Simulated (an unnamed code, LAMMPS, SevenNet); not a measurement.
How well does each level of theory give the elastic constant C44 of fcc Pd?

Reference value: 71.2 GPa (measured, 0 K, extrapolated to 0 K; zero-point effects included; as tabulated in Malica and Corso (2021), arXiv:2109.00459).

```tsv
level (code)	value (GPa)	cell (Å³/atom)	difference (%)
Morse jacobson2022 (LAMMPS)	160	14.61	+125
SevenNet-0 (SevenNet)	72.9	15.47	+2.4
SevenNet-l3i5 (SevenNet)	80.6	15.46	+13.2
LDA (unnamed code)	79.0	14.15	+11.0
PBE (unnamed code)	60.7	15.33	-14.7
PBEsol (unnamed code)	74.3	14.55	+4.4
r²SCAN (unnamed code)	60.1	14.93	-15.6
```

Leaving aside Morse jacobson2022, which can be fitted to such values or carry a doubt: Nearest, and too close to rank with a margin of 3.3 % (twice that across the reference) picked here for doubts on the reference and the settings, and for temperature and zero-point motion: SevenNet-0 (+2.4 %), PBEsol (+4.4 %). Farthest off, and too close to rank by the same margin: LDA (+11.0 %), SevenNet-l3i5 (+13.2 %), PBE (-14.7 %), r²SCAN (-15.6 %). Within 10 %: SevenNet-0, PBEsol.

The reference has no zero-point or thermal correction, while the calculations are for a static lattice, so the differences are not the levels' errors alone.  Each level is taken at its own relaxed cell. The density-functional runs treat Pd as non-magnetic, as the real metal is; semilocal functionals, r²SCAN above all, can favour a ferromagnetic state, which was not tried here. Cutoffs differ between the levels. The unnamed code's density-functional and Hartree–Fock values are scalar-relativistic unless marked +SOC, with PAW data made under PBE.

Empirical potentials (Morse jacobson2022) are fitted to chosen data, which need not cover the solid at hand: agreement can be built in, and what lay outside the fit can be far off. Machine-learned potentials (SevenNet-0, SevenNet-l3i5) are trained on DFT data, which may include these solids.

Differences are worked out from the printed values.

The unnamed code is a program for electronic structure.
